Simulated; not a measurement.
Relaxed-ion elastic tensor of Mg$_{2}$Sn (fluorite or antifluorite type, Fm-3m) in GPa (Voigt order), PBE (plane waves, PAW); density 3.51 g/cm³, 26.39 Å³ per atom.

```
69.6  25.8  25.8   0.0   0.0   0.0
25.8  69.6  25.8   0.0   0.0   0.0
25.8  25.8  69.6   0.0   0.0   0.0
 0.0   0.0   0.0  29.3   0.0   0.0
 0.0   0.0   0.0   0.0  29.3   0.0
 0.0   0.0   0.0   0.0   0.0  29.3
```

**Question.** Is the crystal mechanically stable?

**Answer.** Yes: the smallest eigenvalue of C is 29.3 GPa.

**Question.** Work out the Voigt, Reuss and Hill averages.

**Answer.** K_V = 40.4, K_R = 40.4, K_H = 40.4; G_V = 26.3, G_R = 25.8, G_H = 26.1 GPa.

**Question.** Give Young's modulus, Poisson's ratio, Pugh's ratio and the universal anisotropy index.

**Answer.** E = 9KG/(3K + G) = 64.4 GPa; ν = 0.23; K/G = 1.55 (brittle by the Pugh limit of 1.75); A_U = 5G_V/G_R + K_V/K_R − 6 = 0.10.

**Question.** Estimate the sound speeds and the Debye temperature.

**Answer.** v_l = √((K + 4G/3)/ρ) = 4630 m/s, v_t = √(G/ρ) = 2730 m/s, mean 3020 m/s; Θ = (h/k)(3n/4πV)^(1/3) v_m = 302 K.

**Question.** Give the Zener ratio and Young's modulus along [100], [110] and [111].

**Answer.** A = 2C44/(C11 − C12) = 1.34; 1/E = S11 − 2(S11 − S12 − S44/2)Γ with Γ = 0, 1/4, 1/3 gives 55.6, 66.3, 70.8 GPa.

The PBE relaxation kept the symmetry of its start; of distortions, only those at the zone centre were tested. The measured gap is 0.36 eV (indirect, Γ–X; temperature not stated; as given in Byungki Ryu, Sungjin Park, Eun-Ae Choi et al., Journal of the Korean Physical Society (2019), arXiv:1905.06140), which this level misses. As this level gives no gap, shear constants depend on the k-mesh and smearing (Fermi–Dirac, 0.1 eV here). Spin–orbit coupling is left out wherever it is not named.

Potentials: the later of the program's two PAW sets.
